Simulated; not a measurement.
## Bi2Se3, first-principles data

Bi2Se3:
```xyz
5
Lattice="2.0746 1.1978 9.8236 -2.0746 1.1978 9.8236 0.0000 -2.3955 9.8236" Properties=species:S:1:pos:R:3 pbc="T T T"
Bi     0.0000     0.0000    11.7589
Bi     0.0000     0.0000    17.7118
Se     0.0000     0.0000     0.0000
Se     0.0000     0.0000     6.3391
Se     0.0000     0.0000    23.1316
```

Space group R-3m (No. 166); conventional cell a = b = 4.1492 Å, c = 29.4707 Å, α = β = 90.00°, γ = 120.00°.

Method: r²SCAN+D4 in a plane-wave PAW code. Geometry: relaxed at this level of theory. Other levels are named where they apply.

Cell and energy:

| Quantity | Result |
|---|---|
| Volume per atom | 29.29 Å³ |
| Density | 7.42 g/cm³ |
| Formation energy from the elements (no fitted shifts) | -438 meV/atom |

Electronic structure:

| Property | Result |
|---|---|
| Band gap | 0.68 eV (direct) |
| Valence-band maximum | at Γ |
| Conduction-band minimum | at Γ |
| Electron effective mass | 0.11, 0.11, 0.56 mₑ (principal values) |
| Hole effective mass | 0.30, 0.30, 0.45 mₑ (principal values) |
| HSE06 gap on the r²SCAN+D4 cell | 0.86 eV |
| Gap with spin–orbit coupling | 0.03 eV |

Mechanics:

| Quantity | Result |
|---|---|
| Bulk modulus (Birch–Murnaghan fit) | 25.6 GPa |
| Pressure derivative B′ | 13.4 |
| Elastic constants (relaxed ions, GPa) | C11 = 83.4, C12 = 23.8, C13 = 17.1, C14 = -8.2, C33 = 31.6, C44 = 16.1 |
| Mechanical stability | stable (all eigenvalues of C positive) |
| Hill bulk and shear moduli | 31.2 and 19.3 GPa |
| Young's modulus | 48.0 GPa |
| Poisson's ratio | 0.24 |
| Debye temperature from the elastic constants | 173 K |

Charges:

| Item | Value |
|---|---|
| Bader charges | Bi +1.11, Se -0.91 to -0.66 e |

Measured values beside these (the calculation is for a static lattice, so differences also hold thermal and zero-point effects unless the basis says static lattice):

| quantity | measured | r²SCAN+D4 | basis and source |
|---|---|---|---|
| gap (eV) | 0.30 | 0.68 (0.03 with spin–orbit coupling); HSE06 0.86 | temperature not stated; as given in Sudong Park, Byungki Ryu, Journal of the Korean Physical Society (2016), arXiv:1610.06451 |
| a (Å) | 4.143 | 4.149 | temperature not stated; as given in Xin Luo, Michael B. Sullivan, Su Ying Quek, Physical Review B (2012), arXiv:1308.1523 |
| c (Å) | 28.636 | 29.471 | temperature not stated; as given in Xin Luo, Michael B. Sullivan, Su Ying Quek, Physical Review B (2012), arXiv:1308.1523 |
| ΔH_f (eV/atom) | -0.29 | -0.44 | room temperature; 298 K; as given in Amanda Wang, Ryan Kingsbury, Matthew McDermott et al., Scientific Reports (2021), doi:10.1038/s41598-021-94550-5 |

The r²SCAN+D4 relaxation kept the symmetry of its start. The references are the lowest solids computed at this level, not always the standard phases. Spin–orbit coupling is left out wherever it is not named.

Potentials: the earlier of the program's two PAW sets. The files were generated under PBE; for other functionals the program regenerates the frozen cores, and for LDA and PBEsol the local potential too.
